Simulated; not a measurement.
## YN, first-principles data

YN:
Space group Fm-3m (No. 225); a = b = c = 4.906 Å, α = β = γ = 90.00°

```json
[
 {"atom": "Y", "site": "4a", "symmetry": "m-3m", "x": "0.0000", "y": "0.0000", "z": "0.0000"},
 {"atom": "N", "site": "4b", "symmetry": "m-3m", "x": "0.5000", "y": "0.5000", "z": "0.5000"}
]
```
(The calculation used a cell of 2 atoms; values per cell refer to that cell.)

Space group Fm-3m (No. 225), rock salt; conventional cell a = 4.9060 Å, b = 4.9060 Å, c = 4.9060 Å, α = 90.00°, β = 90.00°, γ = 90.00°.

Method: PBE in a plane-wave PAW code. Geometry: relaxed at this level of theory. Other levels are named where they apply.

Cell and energy:

* **Volume per atom**: 14.76 Å³
* **Density**: 5.79 g/cm³
* **Formation energy from the elements (no fitted shifts)**: -1.69 eV/atom

Electronic structure:

- Band gap = 0.21 eV (indirect)
- Valence-band maximum = at Γ
- Conduction-band minimum = at X (3 equivalent valleys)
- Smallest direct gap on the standard path = 0.61 eV
- Electron effective mass = 0.11, 0.11, 1.3 mₑ (principal values)
- Hole effective mass, band 1 of 3 at the edge = 1.0 along [100], 1.0 along [110], 0.49 along [111] (mₑ)
- Hole effective mass, band 2 of 3 at the edge = 1.0 along [100], 0.39 along [110], 0.49 along [111] (mₑ)
- Hole effective mass, band 3 of 3 at the edge = 0.17 along [100], 0.22 along [110], 0.25 along [111] (mₑ)

Mechanics:

- Bulk modulus (Birch–Murnaghan fit) = 159 GPa
- Pressure derivative B′ = 4.2

Measured values beside these (the calculation is for a static lattice, so differences also hold thermal and zero-point effects unless the basis says static lattice):

| quantity | measured | PBE | basis and source |
|---|---|---|---|
| a (Å) | 4.877 | 4.906 | temperature not stated; as given in G. Soto, M.G. Moreno-Armenta, A. Reyes-Serrato, Computational Materials Science (2007), arXiv:cond-mat/0703568 |
| ΔH_f (eV/atom) | -1.55 | -1.69 | room temperature; 298 K; as given in Rico Friedrich, Stefano Curtarolo, The Journal of Chemical Physics (2024), arXiv:2310.18187 |

The cell was relaxed with PBE under the symmetry of its start. The run is not spin-polarised. The volume moved by 18 % from the start of the relaxation. The references are the lowest solids computed at this level, not always the standard phases (solids in place of the gases). Scalar-relativistic: spin–orbit coupling is off unless named, which matters more the heavier the elements.

Potentials: the later of the program's two PAW sets.
